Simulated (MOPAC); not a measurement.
Input file for MOPAC: PM6 on H2S (SMILES S).

```
PM6 1SCF PRECISE CHARGE=0 THREADS=1
H2S

S      0.01292978 1     0.05389253 1     3.47088444 1
H     -0.01119700 1     0.22813572 1     2.13372366 1
H     -0.89804455 1     1.01664524 1     3.68249979 1
```

It printed:

```
*******************************************************************************
 **                                                                           **
 **                              MOPAC v23.2.5                                **
 **                                                                           **
 *******************************************************************************
 ** MOPAC's Digital Object Identifier: https://doi.org/10.5281/zenodo.6511958 **
 **                                                                           **
 ** Please cite the open-source release paper for use of this MOPAC version:  **
 ** J. E. Moussa and J. J. P. Stewart (2026)                                  **
 ** MOPAC: An open-source semiempirical molecular orbital program             **
 ** J. Open Source Softw., 11(119), 8025, https://doi.org/10.21105/joss.08025 **
 *******************************************************************************

                              PM6 CALCULATION RESULTS

 *******************************************************************************
 *  PM6        - The PM6 Hamiltonian to be used
 *
 *
 *
 *                 CHARGE ON SYSTEM = 0
 *
 *
 *
 *  PRECISE    - TIGHTER CRITERIA TO BE USED
 *  1SCF       - DO 1 SCF AND THEN STOP
 *  THREADS=1  - MULTI-THREADING NOT USED
 *  T=         - A TIME OF 172800.0 SECONDS REQUESTED
 *  DUMP=N     - RESTART FILE WRITTEN EVERY 7200.0 SECONDS REQUESTED
 *******************************************************************************
PM6 1SCF PRECISE CHARGE=0 THREADS=1
 H2S

   ATOM   CHEMICAL          X               Y               Z
  NUMBER   SYMBOL      (ANGSTROMS)     (ANGSTROMS)     (ANGSTROMS)

     1       S          0.01292978  *   0.05389253  *   3.47088444  *
     2       H         -0.01119700  *   0.22813572  *   2.13372366  *
     3       H         -0.89804455  *   1.01664524  *   3.68249979  *



          CARTESIAN COORDINATES

    NO.       ATOM           X           Y           Z

     1         S          0.0129      0.0539      3.4709
     2         H         -0.0112      0.2281      2.1337
     3         H         -0.8980      1.0166      3.6825

 General Reference for PM6:
 "Optimization of Parameters for Semiempirical Methods V: Modification of NDDO Approximations
 and Application to 70 Elements", J. J. P. Stewart, J. Mol. Mod., 13, 1173-1213 (2007)
 URL: https://link.springer.com/article/10.1007/s00894-007-0233-4

           Empirical Formula: H2 S  =     3 atoms



      MOLECULAR POINT GROUP   :   C2v


      RHF CALCULATION, NO. OF DOUBLY OCCUPIED LEVELS = 4


 -------------------------------------------------------------------------------
 PM6 1SCF PRECISE CHARGE=0 THREADS=1
 H2S



     1SCF WAS SPECIFIED, SO BFGS WAS NOT USED
     SCF FIELD WAS ACHIEVED


                              PM6 CALCULATION
                                                       MOPAC v23.2.5 Linux




          FINAL HEAT OF FORMATION =         -1.60842 KCAL/MOL =      -6.72963 KJ/MOL


          COSMO AREA              =         61.18 SQUARE ANGSTROMS
          COSMO VOLUME            =         44.73 CUBIC ANGSTROMS

          IONIZATION POTENTIAL    =          9.442808 EV
          HOMO LUMO ENERGIES (EV) =         -9.443  0.439
          NO. OF FILLED LEVELS    =          4
          MOLECULAR WEIGHT        =         34.0758         POINT GROUP:  C2v

          MOLECULAR DIMENSIONS (Angstroms)

            Atom       Atom       Distance
            H     3    H     2     1.95114
            S     1    H     3     0.92655
            S     1    H     2     0.00000


          SCF CALCULATIONS        =          1





   ATOM   CHEMICAL          X               Y               Z
  NUMBER   SYMBOL      (ANGSTROMS)     (ANGSTROMS)     (ANGSTROMS)

     1       S          0.01292978  *   0.05389253  *   3.47088444  *
     2       H         -0.01119700  *   0.22813572  *   2.13372366  *
     3       H         -0.89804455  *   1.01664524  *   3.68249979  *

                             CARTESIAN COORDINATES

   1    S        0.012929780     0.053892530     3.470884440
   2    H       -0.011197000     0.228135720     2.133723660
   3    H       -0.898044550     1.016645240     3.682499790


           Empirical Formula: H2 S  =     3 atoms



      MOLECULAR POINT GROUP   :   C2v


                  EIGENVALUES
 -30.23832 -14.53813 -11.78629  -9.44281   0.43866   1.21780   2.05176   2.16249
   2.18177   3.03433   3.79858


              NET ATOMIC CHARGES AND DIPOLE CONTRIBUTIONS

  ATOM NO.   TYPE          CHARGE      No. of ELECS.   s-Pop       p-Pop       d-Pop
    1          S          -0.364837        6.3648     1.91910     4.30344     0.14229
    2          H           0.183003        0.8170     0.81700
    3          H           0.181834        0.8182     0.81817
 DIPOLE           X         Y         Z       TOTAL
 POINT-CHG.    -0.817     0.994    -0.991     1.624
 HYBRID         0.113    -0.138     0.137     0.225
 SUM           -0.703     0.856    -0.853     1.398


          ATOMIC ORBITAL ELECTRON POPULATIONS

     Atom    s        px        py        pz      x^2-y^2     xz        z^2       yz        xy
    1  S   1.91910   1.60970   1.55816   1.13558   0.00253   0.00263   0.07800   0.00687   0.05227
    2  H   0.81700
    3  H   0.81817

 **********************
 *                    *
 * JOB ENDED NORMALLY *
 *                    *
 **********************




 == MOPAC DONE ==
```

The run finished.

Cost: roughly 0.010 core-seconds.
